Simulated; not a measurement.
Structure relaxation of Ag₈S

Computed with an electronic-structure code, DFT PBE, scalar-relativistic, plane waves, PAW. Cutoff 420 eV, Γ-centred k mesh, Gaussian smearing, no spin polarisation in the final step.

A relaxed cell is given with its space group left out.

```
CELL_PARAMETERS angstrom
-3.04634 3.70922 3.95769
3.04634 -3.70922 3.95769
3.04634 3.70922 -3.95769
ATOMIC_POSITIONS crystal
Ag 0.20136 0.00000 0.20136
Ag 0.79864 0.00000 0.79864
Ag 0.26415 0.53405 0.26991
Ag 0.26415 0.99424 0.73009
Ag 0.17668 0.50000 0.67668
Ag 0.82332 0.50000 0.32332
Ag 0.73585 0.46595 0.73009
Ag 0.73585 0.00576 0.26991
S 0.50000 0.50000 0.00000
```

The zero of energy is the elements' standard structures at the same level; no fitted shifts are applied.

(1) What space group does it have?

(2) How far does it lie from the elements in energy?

(3) Is it a metal?

## Answers

(1) Immm (No. 71). Conventional cell: a = 6.093 Å, b = 7.418 Å, c = 7.915 Å. Ag on Wyckoff site g (2 atoms of the primitive cell) has 11 Ag at 2.99–3.22 Å; around Ag on Wyckoff site m (4 atoms of the primitive cell) lie 1 S at 2.49 Å and 3 Ag at 2.80–2.84 Å (next Ag at 3.05 Å); around Ag on Wyckoff site h (2 atoms of the primitive cell) lie 1 S at 2.40 Å, 1 Ag at 2.62 Å, 4 Ag at 2.84 Å and 2 Ag at 3.05 Å; S has 6 Ag at 2.40–2.49 Å.

(2) 0.15 eV/atom.

(3) Yes, bands cross the Fermi level on the 8×8×8 mesh.

The final run used a 8×8×8 mesh on its 9-atom cell and 0.10 eV smearing. The k mesh leaves about 4 meV/atom of noise in metals.

Cost: 3 runs of about 8.8 core-minutes in all, on Intel Xeon 6975P-C (Granite Rapids) (shared hosts).